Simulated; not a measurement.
# Loss of C2H4: C5H8 → C3H4 + C2H4

Species: C5H8 (methylenecyclobutane) `C=C1CCC1`, singlet; C3H4 (allene) `C=C=C`, singlet; C2H4 (ethylene) `C=C`, singlet. This is a balance of energies; it says nothing on the path, which may need atoms to shift.

Shapes, held fixed at every level: PBE0-D4/def2-TZVP. Programs: an electronic-structure code. The zero-point and thermal change to 298 K, harmonic and unscaled (PBE0-D4/def2-TZVP), is -16.0 kJ/mol.

**The experiment to reproduce.** Tabulated heats of formation (Active Thermochemical Tables, CRC Handbook of Chemistry and Physics): C5H8 +121.6 (CRC); C3H4 +190.2 (ATcT); C2H4 +52.6 (ATcT) kJ/mol, which give ΔH(298 K) = +121.1 kJ/mol.

```
                level                    kind  ΔH (kJ/mol)  computed − measured core time (all species)
     SPW92/def2-TZVPP                     LDA       +177.8                +56.7                   7.4 s
    PBE-D4/def2-TZVPP                     GGA       +127.5                 +6.4                    15 s
  BHLYP-D4/def2-TZVPP           global hybrid       +118.1                 -3.0                    13 s
r2SCAN0-D4/def2-TZVPP           global hybrid       +140.2                +19.1                    22 s
   wB97M-V/def2-TZVPP  range-separated hybrid       +125.2                 +4.1                    47 s
    B2PLYP/def2-TZVPP           double hybrid       +102.4                -18.7                    25 s
         MP2/def2-SVP     perturbation theory       +154.7                +33.6                       –
 CCSD(T)/CBS estimate   coupled cluster or CI       +120.2                 -1.0                  17 min
```

Nearest: CCSD(T)/CBS estimate (-1.0); farthest: SPW92/def2-TZVPP (+56.7). 4 of 8 levels lie within 10 kJ/mol. The CBS estimate extrapolates MP2 from def2-TZVPP and def2-QZVPP and adds CCSD(T) − MP2 in the triple-zeta set, cores frozen. Core time is wall time times threads, on shared x86 and Arm servers, and rough.

Time and hardware: 24 of the runs behind this (inputs of 6 to 13 atoms) took 0.35 s to 2.5 min of wall time each (median 1.3 s), on 2 to 4 threads of various AMD EPYC, Arm Neoverse and Intel Xeon processors. Of these: CCSD(T)/def2-SVP single point (3 runs), 0.35 to 3.4 s each; BHLYP-D4/def2-TZVPP single point (3 runs), 0.7 to 2 s each; r2SCAN0-D4/def2-TZVPP single point (3 runs), 1 to 3.3 s each; PBE0-D4/def2-TZVP vibrational analysis (3 runs), 12 s to 2.5 min each. Each time covers all that its run computed. The hosts were shared with other jobs. The program was a development build.
